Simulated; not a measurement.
# C₄H₅F: one molecule under many settings

How do the results and run time of C₄H₅F respond when the settings are drawn wide?

Method: the settings change from run to run; program: unnamed code, Gaussian basis.

**1. The molecule**

The geometry comes from an earlier relaxation with PBE0-D4 in a triple-zeta def2 set; it is a stationary point, not always the lowest conformer.

SMILES `CC1=CC1F`, 10 atoms, charge 0, spin multiplicity 1.

Atoms are counted from 1 here; the program's logs count them from 0.

Bond lengths: C1–C2 1.468 Å, C1–H6 1.093 Å, C1–H7 1.093 Å, C1–H8 1.091 Å, C2–C3 1.303 Å, C2–C4 1.460 Å, C3–C4 1.456 Å, C3–H9 1.078 Å, C4–F5 1.394 Å, C4–H10 1.088 Å. Angles: C2–C1–H6 109.8°, C2–C1–H7 110.4°, C2–C1–H8 111.7°, H6–C1–H7 107.0°, H6–C1–H8 108.8°, H7–C1–H8 109.0°, C1–C2–C3 151.4°, C1–C2–C4 145.3°, C3–C2–C4 63.3°, C2–C3–C4 63.6°, C2–C3–H9 149.7°, C4–C3–H9 146.6°, C2–C4–C3 53.1°, C2–C4–F5 118.2°, C2–C4–H10 125.2°, C3–C4–F5 118.6°, C3–C4–H10 125.1°, F5–C4–H10 107.8°.

As a file:

```
C    -1.19221   -0.80917   -0.35319
C     0.03745   -0.14615    0.09716
C     1.00728    0.00492    0.95389
C     0.99118    0.92613   -0.17404
F     0.58382    2.24103    0.04307
H    -2.00609   -0.08154   -0.40708
H    -1.05936   -1.21514   -1.35969
H    -1.48546   -1.61573    0.31994
H     1.49290   -0.28755    1.87052
H     1.71367    0.93189   -0.98768
```

**2. B2PLYP/6-31G***

Set apart from the defaults: atoms shaken by 0.03 Å, a point charge of -1.00 e beside it, the search for lower states set to light.

in.yaml

```yaml
crystal:
  periodic: [false, false, false]
  atoms:
    - {symbol: C, position_ang: [-1.159000, -0.784532, -0.340319]}
    - {symbol: C, position_ang: [0.042728, -0.121182, 0.038642]}
    - {symbol: C, position_ang: [1.015448, -0.015081, 0.951993]}
    - {symbol: C, position_ang: [1.029657, 0.931490, -0.209880]}
    - {symbol: F, position_ang: [0.607351, 2.251056, 0.038651]}
    - {symbol: H, position_ang: [-2.006140, -0.068548, -0.423802]}
    - {symbol: H, position_ang: [-1.049230, -1.182844, -1.353164]}
    - {symbol: H, position_ang: [-1.512834, -1.647667, 0.318825]}
    - {symbol: H, position_ang: [1.484880, -0.307557, 1.882414]}
    - {symbol: H, position_ang: [1.746813, 0.912115, -0.948315]}
basis:
  gaussian: {orbitals: "6-31G*", point_charges: [{charge: -1.00, position_ang: [5.174, 0.141, 0.760]}]}
hamiltonian: {xc: {name: B2PLYP}}
scf: {lower_state_search: light}
```

Started as:

```console
dft run in.yaml --threads 2 --pin off --events-out ev --progress --plain --max-ram 4352MiB
```

Output:

```text
Functional definition: B2PLYP
  name "B2PLYP"
  cite "Grimme, J. Chem. Phys. 124, 034108 (2006) doi:10.1063/1.2148954"
  cite "Becke, Phys. Rev. A 38, 3098 (1988) doi:10.1103/PhysRevA.38.3098"
  cite "Lee, Yang & Parr, Phys. Rev. B 37, 785 (1988) doi:10.1103/PhysRevB.37.785"
  parameter a = 0.53
  parameter c = 0.27
  exchange = (1 - a)*b88_x + a*exact_x
  correlation = (1 - c)*lyp_c + c*(mp2_os + mp2_ss)
864 factors; integrals over basis functions are off by at most 6.2e-4 eV
mean field evaluation 1: about -6927.7092 eV, gradient 3.5e1 eV
mean field evaluation 2: about -6927.7114 eV, gradient 3.5e1 eV
mean field evaluation 4: about -6930.3638 eV, gradient 4.7e0 eV
mean field evaluation 8: about -6930.4111 eV, gradient 4.4e-1 eV
mean field evaluation 16: about -6930.4115 eV, gradient 3.4e-5 eV
mean field -6930.41153810 eV, -254.6879264235 hartree, gradient 2.3e-6 eV, S^2 0.000000; 0 other end points of the search recorded, 0 dependent functions left out
5 core orbitals not correlated: weight in the atoms' cores, before any rotation towards them, 1.000 or more for the frozen orbitals, at most 0.000 for the correlated occupied ones
reference -6930.41164833 eV, -254.6879304745 hartree; 14, 14 occupied and 66, 66 virtual orbitals, 864 factors
second order -22.81206712 eV of doubles, -0.00000000 eV of singles
Total energy: -6936.57090646 eV, -254.9142790357 hartree
```

Wall time 1.6 s (2 threads of Arm Neoverse V2, shared host).

**3. r2SCAN/aug-cc-pVDZ**

Options: atoms shaken by 0.15 Å.

in.yaml

```yaml
crystal:
  periodic: [false, false, false]
  atoms:
    - {symbol: C, position_ang: [-1.123663, -0.883523, -0.325859]}
    - {symbol: C, position_ang: [0.067742, -0.052062, 0.017655]}
    - {symbol: C, position_ang: [0.859281, 0.037130, 0.995693]}
    - {symbol: C, position_ang: [0.989963, 0.800662, -0.040007]}
    - {symbol: F, position_ang: [0.601562, 2.374838, -0.080712]}
    - {symbol: H, position_ang: [-1.943211, -0.052475, -0.466262]}
    - {symbol: H, position_ang: [-1.110361, -1.290136, -1.153089]}
    - {symbol: H, position_ang: [-1.636641, -1.543454, 0.234734]}
    - {symbol: H, position_ang: [1.552156, -0.189899, 1.967012]}
    - {symbol: H, position_ang: [1.874578, 0.896991, -0.710412]}
basis:
  gaussian: {orbitals: aug-cc-pVDZ}
hamiltonian: {xc: {name: r2SCAN}}
```

The command is unchanged.

Output:

```text
Functional definition: r2SCAN
  name "r2SCAN"
  cite "Furness, Kaplan, Ning, Perdew & Sun, J. Phys. Chem. Lett. 11, 8208 (2020) doi:10.1021/acs.jpclett.0c02405"
  cite "Furness, Kaplan, Ning, Perdew & Sun, J. Phys. Chem. Lett. 11, 9248 (2020) doi:10.1021/acs.jpclett.0c03077"
  parent r2scan
  parameter k0 = 0.174
  parameter k1 = 0.065
  parameter a1 = 4.9479
  exchange = r2scan_x(k0 = k0, k1 = k1, a1 = a1)
  correlation = r2scan_c
1424 factors; their error is unknown
mean field evaluation 1: about -6925.0219 eV, gradient 7.1e1 eV
mean field evaluation 2: about -6917.2083 eV, gradient 8.9e1 eV
mean field evaluation 4: about -6937.3554 eV, gradient 8.7e0 eV
mean field evaluation 8: about -6937.5266 eV, gradient 1.6e-1 eV
mean field evaluation 16: about -6937.4776 eV, gradient 8.0e-4 eV
mean field -6937.47761325 eV, -254.9475998957 hartree, gradient 5.0e-5 eV, S^2 0.000000; 0 other end points of the search recorded, 0 dependent functions left out
reference -6937.47764837 eV, -254.9476011862 hartree; 19, 19 occupied and 141, 141 virtual orbitals, 1424 factors
Total energy: -6937.47764837 eV, -254.9476011862 hartree
```

Run time: 4.1 s. Hardware: 2 threads of Arm Neoverse V2, shared host.

**4. r2SCAN/aug-cc-pVDZ**

This run has atoms shaken by 0.15 Å, finite nuclei.

in.yaml

```yaml
crystal:
  periodic: [false, false, false]
  atoms:
    - {symbol: C, position_ang: [-1.089792, -1.134994, -0.273522]}
    - {symbol: C, position_ang: [-0.131281, 0.161978, 0.342972]}
    - {symbol: C, position_ang: [0.902995, 0.012321, 1.082119]}
    - {symbol: C, position_ang: [1.063436, 0.803611, -0.423072]}
    - {symbol: F, position_ang: [0.436924, 2.199113, -0.119898]}
    - {symbol: H, position_ang: [-1.942722, 0.046283, -0.316971]}
    - {symbol: H, position_ang: [-0.768911, -1.023444, -1.407896]}
    - {symbol: H, position_ang: [-1.780672, -1.667157, 0.124761]}
    - {symbol: H, position_ang: [1.772074, -0.253528, 1.790712]}
    - {symbol: H, position_ang: [1.619990, 1.001236, -0.887457]}
basis:
  gaussian: {orbitals: aug-cc-pVDZ, nuclear_model: gaussian}
hamiltonian: {xc: {name: r2SCAN}}
```

Same command.

Output:

```text
Functional definition: r2SCAN
  name "r2SCAN"
  cite "Furness, Kaplan, Ning, Perdew & Sun, J. Phys. Chem. Lett. 11, 8208 (2020) doi:10.1021/acs.jpclett.0c02405"
  cite "Furness, Kaplan, Ning, Perdew & Sun, J. Phys. Chem. Lett. 11, 9248 (2020) doi:10.1021/acs.jpclett.0c03077"
  parent r2scan
  parameter k0 = 0.174
  parameter k1 = 0.065
  parameter a1 = 4.9479
  exchange = r2scan_x(k0 = k0, k1 = k1, a1 = a1)
  correlation = r2scan_c
1424 factors; their error is unknown
mean field evaluation 1: about -6921.2087 eV, gradient 5.8e1 eV
mean field evaluation 2: about -6913.3249 eV, gradient 7.4e1 eV
mean field evaluation 4: about -6930.1429 eV, gradient 7.6e0 eV
mean field evaluation 8: about -6930.2888 eV, gradient 2.7e-1 eV
mean field evaluation 16: about -6930.2295 eV, gradient 3.1e-3 eV
mean field -6930.22950308 eV, -254.6812367600 hartree, gradient 3.3e-5 eV, S^2 0.000000; 0 other end points of the search recorded, 0 dependent functions left out
reference -6930.22955436 eV, -254.6812386444 hartree; 19, 19 occupied and 141, 141 virtual orbitals, 1424 factors
Total energy: -6930.22955436 eV, -254.6812386444 hartree
```

It took 4.5 s on 2 threads of Arm Neoverse V2, shared host.

**5. r2SCAN/aug-cc-pVDZ**

Options: atoms shaken by 0.08 Å.

in.yaml

```yaml
crystal:
  periodic: [false, false, false]
  atoms:
    - {symbol: C, position_ang: [-1.178172, -0.737949, -0.484095]}
    - {symbol: C, position_ang: [0.028326, -0.080907, 0.110590]}
    - {symbol: C, position_ang: [1.052693, -0.043958, 0.926752]}
    - {symbol: C, position_ang: [1.008686, 0.921706, -0.071773]}
    - {symbol: F, position_ang: [0.540745, 2.216773, 0.042737]}
    - {symbol: H, position_ang: [-2.074362, -0.054255, -0.441712]}
    - {symbol: H, position_ang: [-0.949704, -1.150956, -1.295591]}
    - {symbol: H, position_ang: [-1.517069, -1.564384, 0.352102]}
    - {symbol: H, position_ang: [1.540799, -0.245461, 1.881369]}
    - {symbol: H, position_ang: [1.726425, 1.104200, -1.111420]}
basis:
  gaussian: {orbitals: aug-cc-pVDZ}
hamiltonian: {xc: {name: r2SCAN}}
```

Same command.

Output:

```text
Functional definition: r2SCAN
  name "r2SCAN"
  cite "Furness, Kaplan, Ning, Perdew & Sun, J. Phys. Chem. Lett. 11, 8208 (2020) doi:10.1021/acs.jpclett.0c02405"
  cite "Furness, Kaplan, Ning, Perdew & Sun, J. Phys. Chem. Lett. 11, 9248 (2020) doi:10.1021/acs.jpclett.0c03077"
  parent r2scan
  parameter k0 = 0.174
  parameter k1 = 0.065
  parameter a1 = 4.9479
  exchange = r2scan_x(k0 = k0, k1 = k1, a1 = a1)
  correlation = r2scan_c
1424 factors; their error is unknown
mean field evaluation 1: about -6928.4559 eV, gradient 6.6e1 eV
mean field evaluation 2: about -6920.3382 eV, gradient 8.4e1 eV
mean field evaluation 4: about -6939.3172 eV, gradient 9.4e0 eV
mean field evaluation 8: about -6939.5299 eV, gradient 2.4e-1 eV
mean field evaluation 16: about -6939.4700 eV, gradient 5.3e-4 eV
mean field -6939.46995201 eV, -255.0208169946 hartree, gradient 2.0e-5 eV, S^2 0.000000; 0 other end points of the search recorded, 0 dependent functions left out
reference -6939.46998417 eV, -255.0208181767 hartree; 19, 19 occupied and 141, 141 virtual orbitals, 1424 factors
Total energy: -6939.46998417 eV, -255.0208181767 hartree
```

Wall time 4.5 s (2 threads of Arm Neoverse V2, shared host).

**6. rPW86-PBE/STO-3G**

Set apart from the defaults: charge +1, multiplicity 2, coordinates scaled by 1.05, D4 dispersion.

in.yaml

```yaml
crystal:
  periodic: [false, false, false]
  atoms:
    - {symbol: C, position_ang: [-1.251816, -0.849632, -0.370855]}
    - {symbol: C, position_ang: [0.039323, -0.153456, 0.102015]}
    - {symbol: C, position_ang: [1.057646, 0.005161, 1.001585]}
    - {symbol: C, position_ang: [1.040741, 0.972441, -0.182738]}
    - {symbol: F, position_ang: [0.613014, 2.353085, 0.045220]}
    - {symbol: H, position_ang: [-2.106395, -0.085616, -0.427436]}
    - {symbol: H, position_ang: [-1.112324, -1.275894, -1.427672]}
    - {symbol: H, position_ang: [-1.559732, -1.696515, 0.335937]}
    - {symbol: H, position_ang: [1.567546, -0.301926, 1.964051]}
    - {symbol: H, position_ang: [1.799357, 0.978486, -1.037062]}
basis:
  gaussian: {orbitals: STO-3G}
total_charge: 1
magnetization: {spin_polarized: true, initial_magnetization: 1}
hamiltonian: {xc: {name: rPW86-PBE}, dispersion: d4}
```

The command is unchanged.

Output:

```text
Functional definition: rPW86-PBE
  name "rPW86-PBE"
  cite "Murray, Lee & Langreth, J. Chem. Theory Comput. 5, 2754 (2009) doi:10.1021/ct900365q"
  cite "Perdew, Burke & Ernzerhof, Phys. Rev. Lett. 77, 3865 (1996) doi:10.1103/PhysRevLett.77.3865"
  parent pbe
  exchange = rpw86_x
  correlation = pbe_c
420 factors; integrals over basis functions are off by at most 3.1e-5 eV
mean field evaluation 1: about -6856.3717 eV, gradient 1.2e1 eV
mean field evaluation 2: about -6737.4574 eV, gradient 1.2e2 eV
mean field evaluation 4: about -6855.9953 eV, gradient 1.6e1 eV
mean field evaluation 8: about -6858.2598 eV, gradient 7.9e-2 eV
mean field evaluation 16: about -6857.4953 eV, gradient 4.2e0 eV
mean field evaluation 32: about -6857.0637 eV, gradient 6.5e0 eV
mean field -6858.07047140 eV, -252.0294412566 hartree, gradient 1.7e-5 eV, S^2 0.751381; 6 other end points of the search recorded, 0 dependent functions left out
reference -6858.07053999 eV, -252.0294437774 hartree; 19, 18 occupied and 11, 12 virtual orbitals, 420 factors
Total energy: -6858.22057773 eV, -252.0349575628 hartree
```

It took 4.9 s on 2 threads of Arm Neoverse V2, shared host.

⟨S²⟩ 0.751.

[end of part 1 of 2]
